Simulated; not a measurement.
**SiNF (singlet): one geometry, many settings**

What do other methods and options give for SiNF (singlet) at this geometry, and how long do they take?

The runs use an electronic-structure code, Gaussian basis; the settings change from run to run.

18 further runs of the same task are left out: 2 for a known fault of the program, 6 that didn't finish, 10 set aside as unsound or not needed.

## Step 1: The system

The geometry is a PBE0/def2-TZVP stationary point (not a proven minimum).

3 atoms, charge 0, spin multiplicity 1.

Atoms are counted from 1 here; the program's logs count them from 0.

Bond lengths: F1–Si2 1.576 Å, Si2–N3 1.557 Å. Angles: F1–Si2–N3 180.0°.

Coordinates:

```
atom    x (Å)    y (Å)     z (Å)
  F1  0.00000  0.00000   1.56980
 Si2  0.00000  0.00000  -0.00620
  N3  0.00000  0.00000  -1.56360
```

## Step 2: CISD/def2-SVP

File in.yaml:

```yaml
crystal:
  periodic: [false, false, false]
  atoms:
    - {symbol: F, position_ang: [0.000000, 0.000000, 1.569800]}
    - {symbol: Si, position_ang: [0.000000, 0.000000, -0.006200]}
    - {symbol: N, position_ang: [0.000000, 0.000000, -1.563600]}
basis:
  gaussian: {orbitals: def2-SVP}
correlation: {active_space: {ras: {orbitals: [8, 0, 31], electrons: 16, max_holes: 2, max_particles: 2}, fixed_orbitals: true}}
```

Run with:

```sh
dft run in.yaml --threads 1 --pin off --events-out ev --progress --plain --max-ram 2393MiB
```

Log:

```text
Functional definition: HF
  name "HF"
  cite "Fock, Z. Phys. 61, 126 (1930) doi:10.1007/BF01340294"
  parent pbe
  exchange = exact_x
  correlation = 0
434 factors; integrals over basis functions are off by at most 6.5e-4 eV
mean field evaluation 1: about -12034.8405 eV, gradient 4.7e1 eV
mean field evaluation 2: about -12034.8420 eV, gradient 4.7e1 eV
mean field evaluation 4: about -12040.1424 eV, gradient 7.1e0 eV
mean field evaluation 8: about -12040.2635 eV, gradient 5.5e-1 eV
mean field evaluation 16: about -12040.2713 eV, gradient 1.5e-6 eV
mean field -12040.27126429 eV, -442.4718077737 hartree, gradient 1.5e-6 eV, S^2 0.000000; 0 other end points of the search recorded, 0 dependent functions left out
reference -12040.27126429 eV, -442.4718077737 hartree; 15, 15 occupied and 31, 31 virtual orbitals, 434 factors
state -12051.55669241 eV, -442.8865396074 hartree
Total energy: -12051.55669241 eV, -442.8865396074 hartree
```

It took 1.5 s on 1 thread of Arm Neoverse V1, shared host.

From the report: 23,225 determinants.

## Step 3: BCCD(T) on RHF/cc-pVDZ

File in.yaml:

```yaml
crystal:
  periodic: [false, false, false]
  atoms:
    - {symbol: F, position_ang: [0.000000, 0.000000, 1.569800]}
    - {symbol: Si, position_ang: [0.000000, 0.000000, -0.006200]}
    - {symbol: N, position_ang: [0.000000, 0.000000, -1.563600]}
basis:
  gaussian: {orbitals: cc-pVDZ}
magnetization: {spin_polarized: false}
correlation: {method: bccd_t, electrons: outside_noble_gas}
accuracy: high
```

Launched as before.

Log, shortened:

```text
Functional definition: HF
  name "HF"
  cite "Fock, Z. Phys. 61, 126 (1930) doi:10.1007/BF01340294"
  parent pbe
[...]
893 factors; integrals over basis functions are off by at most 3.5e-9 eV
[...]
mean field -12046.35686131 eV, -442.6954493393 hartree, gradient 1.2e-8 eV, S^2 0.000000; 0 other end points of the search recorded, 0 dependent functions left out; unrestricted orbitals would lower it
[...]
7 core orbitals not correlated: weight in the atoms' cores, before any rotation towards them, 1.000 or more for the frozen orbitals, at most 0.000 for the correlated occupied ones
reference -12046.35686131 eV, -442.6954493393 hartree; 8, 8 occupied and 31, 31 virtual orbitals, 893 factors
second order -13.11593557 eV of doubles, -0.00000000 eV of singles
cycle   1  -11.94679446 eV  change     1.2e0 eV  update   1.8e-1
[...]
cycle  26  -12.78181030 eV  change  -2.7e-10 eV  update  4.0e-10
perturbative correction -0.70171097 eV, -0.0257874026 hartree
Total energy: -12059.84038258 eV, -443.1909596066 hartree
```

It took 1.8 s on 1 thread of Arm Neoverse V1, shared host.

From the report: correlation -13.4835 eV; largest double amplitude 0.09.

## Step 4: FCI states/STO-3G

File in.yaml:

```yaml
crystal:
  periodic: [false, false, false]
  atoms:
    - {symbol: F, position_ang: [0.000000, 0.000000, 1.569800]}
    - {symbol: Si, position_ang: [0.000000, 0.000000, -0.006200]}
    - {symbol: N, position_ang: [0.000000, 0.000000, -1.563600]}
basis:
  gaussian: {orbitals: STO-3G}
correlation: {active_space: {window: {electrons: 16, orbitals: 12}, states: [{multiplicity: 1, weights: [1, 1]}, {multiplicity: 3, weights: [1, 1, 1]}], fixed_orbitals: true}}
accuracy: high
scf: {lower_state_search: light}
```

Same command.

Log:

```text
Functional definition: HF
  name "HF"
  cite "Fock, Z. Phys. 61, 126 (1930) doi:10.1007/BF01340294"
  parent pbe
  exchange = exact_x
  correlation = 0
326 factors; integrals over basis functions are off by at most 2.0e-8 eV
mean field evaluation 1: about -11888.5677 eV, gradient 4.5e1 eV
mean field evaluation 2: about -11888.5987 eV, gradient 4.5e1 eV
mean field evaluation 4: about -11896.4408 eV, gradient 3.3e0 eV
mean field evaluation 8: about -11896.5000 eV, gradient 8.7e-2 eV
mean field evaluation 16: about -11896.4957 eV, gradient 9.6e-9 eV
mean field -11896.49566092 eV, -437.1881518045 hartree, gradient 9.6e-9 eV, S^2 0.000000; 0 other end points of the search recorded, 0 dependent functions left out
reference -11896.49566092 eV, -437.1881518045 hartree; 15, 15 occupied and 4, 4 virtual orbitals, 326 factors
state -11902.49134921 eV, -437.4084892851 hartree
state -11897.87175072 eV, -437.2387221719 hartree
state -11898.75565935 eV, -437.2712052148 hartree
state -11898.75565935 eV, -437.2712052148 hartree
state -11898.61631726 eV, -437.2660844874 hartree
Total energy: -11899.29814718 eV, -437.2911412748 hartree
```

Run time: 3.6 s. Hardware: 1 thread of Arm Neoverse V1, shared host.

## Step 5: BCCD/cc-pVDZ

File in.yaml:

```yaml
crystal:
  periodic: [false, false, false]
  atoms:
    - {symbol: F, position_ang: [0.000000, 0.000000, 1.569800]}
    - {symbol: Si, position_ang: [0.000000, 0.000000, -0.006200]}
    - {symbol: N, position_ang: [0.000000, 0.000000, -1.563600]}
basis:
  gaussian: {orbitals: cc-pVDZ}
magnetization: {spin_polarized: true, initial_magnetization: 0}
hamiltonian: {xc: {name: PBE0}}
correlation: {method: bccd, electrons: outside_noble_gas}
```

Same command.

Log, shortened:

```text
Functional definition: PBE0
  name "PBE0"
  cite "Adamo & Barone, J. Chem. Phys. 110, 6158 (1999) doi:10.1063/1.478522"
  cite "Perdew, Burke & Ernzerhof, Phys. Rev. Lett. 77, 3865 (1996) doi:10.1103/PhysRevLett.77.3865"
  parent pbe
[...]
450 factors; integrals over basis functions are off by at most 7.2e-4 eV
[...]
mean field -12073.99276790 eV, -443.7110501741 hartree, gradient 1.9e-6 eV, S^2 0.000000; 4 other end points of the search recorded, 0 dependent functions left out
7 core orbitals not correlated: weight in the atoms' cores, before any rotation towards them, 1.000 or more for the frozen orbitals, at most 0.000 for the correlated occupied ones
reference -12045.83168328 eV, -442.6761494026 hartree; 8, 8 occupied and 31, 31 virtual orbitals, 450 factors
second order -14.08002264 eV of doubles, -0.40514275 eV of singles
cycle   1  -12.06992798 eV  change     2.4e0 eV  update   2.3e-1
[...]
cycle  12  -13.25198620 eV  change    1.4e-6 eV  update   7.0e-6
WARN: the results are in doubt because among natural orbitals full CI differs from the method by -0.134 eV
Total energy: -12059.08366948 eV, -443.1631509129 hartree
In doubt: among natural orbitals full CI differs from the method by -0.134 eV
```

Run time: 3.9 s. Hardware: 1 thread of Arm Neoverse V1, shared host.

From the report: ⟨S²⟩ of the determinant 0.000 (pure singlet: 0.00); correlation -13.2520 eV; largest double amplitude 0.09. Mind the lines of doubt at the end of the log.

## Step 6: HF/cc-pVDZ

Edit in.yaml of step 5 so:

```diff
@@ -9,3 +9,4 @@
 magnetization: {spin_polarized: true, initial_magnetization: 0}
-hamiltonian: {xc: {name: PBE0}}
-correlation: {method: bccd, electrons: outside_noble_gas}
+hamiltonian: {xc: hf}
+accuracy: high
+output: {orbitals: {seedname: orbitals}}
```

The command is unchanged.

Log, shortened:

```text
Functional definition: HF
  name "HF"
  cite "Fock, Z. Phys. 61, 126 (1930) doi:10.1007/BF01340294"
  parent pbe
[...]
893 factors; integrals over basis functions are off by at most 3.5e-9 eV
[...]
mean field -12046.82200212 eV, -442.7125429486 hartree, gradient 3.4e-8 eV, S^2 0.990691; 8 other end points of the search recorded, 0 dependent functions left out
reference -12046.82200212 eV, -442.7125429486 hartree; 15, 15 occupied and 31, 31 virtual orbitals, 893 factors
Total energy: -12046.82200212 eV, -442.7125429486 hartree
```

Run time: 2.4 s. Hardware: 1 thread of Arm Neoverse V1, shared host.

From the report: ⟨S²⟩ of the determinant 0.991 (pure singlet: 0.00). The determinant is far from a pure spin state, so its energy mixes those of several spin states (harmless only where they are near-degenerate, as at dissociation).

## Step 7: CCSD(T) on RHF/cc-pVDZ

Edit in.yaml of step 6 so:

```diff
@@ -8,5 +8,4 @@
   gaussian: {orbitals: cc-pVDZ}
-magnetization: {spin_polarized: true, initial_magnetization: 0}
-hamiltonian: {xc: hf}
-accuracy: high
-output: {orbitals: {seedname: orbitals}}
+magnetization: {spin_polarized: false}
+correlation: {method: ccsd_t, electrons: outside_noble_gas}
+scf: {lower_state_search: full}
```

The command is unchanged.

Log, shortened:

```text
Functional definition: HF
  name "HF"
  cite "Fock, Z. Phys. 61, 126 (1930) doi:10.1007/BF01340294"
  parent pbe
[...]
450 factors; integrals over basis functions are off by at most 7.2e-4 eV
[...]
mean field -12046.35670665 eV, -442.6954436556 hartree, gradient 7.4e-7 eV, S^2 0.000000; 0 other end points of the search recorded, 0 dependent functions left out; unrestricted orbitals would lower it
7 core orbitals not correlated: weight in the atoms' cores, before any rotation towards them, 1.000 or more for the frozen orbitals, at most 0.000 for the correlated occupied ones
reference -12046.35670665 eV, -442.6954436556 hartree; 8, 8 occupied and 31, 31 virtual orbitals, 450 factors
second order -13.11591587 eV of doubles, -0.00000000 eV of singles
cycle   1  -12.02720555 eV  change     1.1e0 eV  update   1.8e-1
[...]
cycle  11  -12.87125902 eV  change    1.7e-5 eV  update   1.5e-5
perturbative correction -0.60497635 eV, -0.0222324708 hartree
Total energy: -12059.83294202 eV, -443.1906861709 hartree
```

Wall time 0.72 s (1 thread of Arm Neoverse V1, shared host).

From the report: correlation -13.4762 eV; T1 0.027; largest double amplitude 0.10.

## Step 8: NEVPT2(8,6)/cc-pVDZ

File in.yaml:

```yaml
crystal:
  periodic: [false, false, false]
  atoms:
    - {symbol: F, position_ang: [0.000000, 0.000000, 1.569800]}
    - {symbol: Si, position_ang: [0.000000, 0.000000, -0.006200]}
    - {symbol: N, position_ang: [0.000000, 0.000000, -1.563600]}
basis:
  gaussian: {orbitals: cc-pVDZ}
correlation: {method: sc_nevpt2, electrons: valence, active_space: {window: {electrons: 8, orbitals: 6}, states: [{multiplicity: 1, weights: [1, 1]}, {multiplicity: 3, weights: [1]}], root: 0}}
scf: {lower_state_search: off}
```

Launched as before.

Log, shortened:

```text
Functional definition: HF
  name "HF"
  cite "Fock, Z. Phys. 61, 126 (1930) doi:10.1007/BF01340294"
  parent pbe
[...]
806 factors; integrals over basis functions are off by at most 1.1e-7 eV
[...]
mean field -12046.35686124 eV, -442.6954493366 hartree, gradient 1.4e-6 eV, S^2 0.000000; 0 other end points of the search recorded, 0 dependent functions left out
reference -12046.35686124 eV, -442.6954493366 hartree; 15, 15 occupied and 31, 31 virtual orbitals, 806 factors
state -12048.30033402 eV, -442.7668706440 hartree
state -12046.01199868 eV, -442.6827758712 hartree
state -12048.30033402 eV, -442.7668706440 hartree; corrected -12058.43910001 eV, -443.1394634218 hartree
state -12046.01199868 eV, -442.6827758712 hartree; corrected -12055.69783100 eV, -443.0387236437 hartree
state -12046.71260800 eV, -442.7085227890 hartree
state -12046.71260800 eV, -442.7085227890 hartree; corrected -12056.38737080 eV, -443.0640637639 hartree
Total energy: -12058.43910001 eV, -443.1394634218 hartree
Checks for a lower state left out: stability, starts, cluster_reference, orbital_swaps, neighbouring_geometries, increment
```

Wall time 2.1 s (1 thread of Arm Neoverse V1, shared host).

From the report: 117 determinants; active occupations (of the averaged states) 2.00, 1.93, 1.89, 1.33, 0.73, 0.11.

## Step 9: MP2 on UHF/cc-pVDZ

File in.yaml:

```yaml
crystal:
  periodic: [false, false, false]
  atoms:
    - {symbol: F, position_ang: [0.000000, 0.000000, 1.569800]}
    - {symbol: Si, position_ang: [0.000000, 0.000000, -0.006200]}
    - {symbol: N, position_ang: [0.000000, 0.000000, -1.563600]}
basis:
  gaussian: {orbitals: cc-pVDZ}
magnetization: {spin_polarized: true, initial_magnetization: 0}
correlation: {method: mp2, electrons: outside_noble_gas}
```

Same command.

Log, shortened:

```text
Functional definition: HF
  name "HF"
  cite "Fock, Z. Phys. 61, 126 (1930) doi:10.1007/BF01340294"
  parent pbe
[...]
450 factors; integrals over basis functions are off by at most 7.2e-4 eV
[...]
mean field -12046.82184425 eV, -442.7125371469 hartree, gradient 2.3e-6 eV, S^2 0.990687; 13 other end points of the search recorded, 0 dependent functions left out
7 core orbitals not correlated: weight in the atoms' cores, before any rotation towards them, 1.000 or more for the frozen orbitals, at most 0.000 for the correlated occupied ones
reference -12046.82184425 eV, -442.7125371469 hartree; 8, 8 occupied and 31, 31 virtual orbitals, 450 factors
second order -10.97565925 eV of doubles, -0.00000000 eV of singles
Total energy: -12057.79750350 eV, -443.1158851848 hartree
```

Wall time 2 s (1 thread of Arm Neoverse V1, shared host).

From the report: ⟨S²⟩ of the determinant 0.991 (pure singlet: 0.00). The determinant is far from a pure spin state, so its energy mixes those of several spin states (harmless only where they are near-degenerate, as at dissociation).

## Step 10: CASSCF(12,7)/cc-pVDZ

Edit in.yaml of step 9 so:

```diff
@@ -8,3 +8,2 @@
   gaussian: {orbitals: cc-pVDZ}
-magnetization: {spin_polarized: true, initial_magnetization: 0}
-correlation: {method: mp2, electrons: outside_noble_gas}
+correlation: {active_space: {window: {electrons: 12, orbitals: 7}, states: [{multiplicity: 1, weights: [0.5, 0.5]}]}}
```

Launched as before.

Log:

```text
Functional definition: HF
  name "HF"
  cite "Fock, Z. Phys. 61, 126 (1930) doi:10.1007/BF01340294"
  parent pbe
  exchange = exact_x
  correlation = 0
806 factors; integrals over basis functions are off by at most 1.1e-7 eV
mean field evaluation 1: about -12041.2505 eV, gradient 4.6e1 eV
mean field evaluation 2: about -12041.2561 eV, gradient 4.6e1 eV
mean field evaluation 4: about -12046.2378 eV, gradient 6.9e0 eV
mean field evaluation 8: about -12046.3497 eV, gradient 5.4e-1 eV
mean field evaluation 16: about -12046.3569 eV, gradient 1.4e-6 eV
mean field -12046.35686124 eV, -442.6954493366 hartree, gradient 1.4e-6 eV, S^2 0.000000; 0 other end points of the search recorded, 0 dependent functions left out
reference -12046.35686124 eV, -442.6954493366 hartree; 15, 15 occupied and 31, 31 virtual orbitals, 806 factors
state -12046.93350341 eV, -442.7166405456 hartree
state -12044.73398701 eV, -442.6358098086 hartree
Total energy: -12045.83374521 eV, -442.6762251771 hartree
```

It took 9.5 s on 1 thread of Arm Neoverse V1, shared host.

From the report: 49 determinants; active occupations (of the averaged states) 2.00, 2.00, 2.00, 2.00, 1.91, 1.50, 0.59.

## Step 11: All runs side by side

 † marks a result that the program doubts.

```
                                          level         correlated  functions  energy (eV)    time
                                  CISD/def2-SVP  outside noble gas         46  -12051.5567   1.5 s
                         BCCD(T) on RHF/cc-pVDZ  outside noble gas         46  -12059.8404   1.8 s
             FCI states/STO-3G (several states)  outside noble gas         19  -11899.2981   3.6 s
              BCCD/cc-pVDZ (on PBE0 orbitals) †  outside noble gas         46  -12059.0837   3.9 s
                                     HF/cc-pVDZ                            46  -12046.8220   2.4 s
                         CCSD(T) on RHF/cc-pVDZ  outside noble gas         46  -12059.8329  0.72 s
NEVPT2(8,6)/cc-pVDZ (lowest root of an average)            valence         46  -12058.4391   2.1 s
                             MP2 on UHF/cc-pVDZ  outside noble gas         46  -12057.7975     2 s
  CASSCF(12,7)/cc-pVDZ (mean of several states)                            46  -12045.8337   9.5 s
```

## Step 12: Outcome

| quantity | value |
| --- | --- |
| runs | 9 |
| quickest | CCSD(T) on RHF/cc-pVDZ, 0.72 s |
| slowest | CASSCF(12,7)/cc-pVDZ (mean of several states), 9.5 s |

**Reading.** Total energies in different bases, with other cores or another treatment of relativity can't be set against each other. CASSCF(12,7)/cc-pVDZ (mean of several states) took 13 times as long as CCSD(T) on RHF/cc-pVDZ; the jobs differ in more than the method.
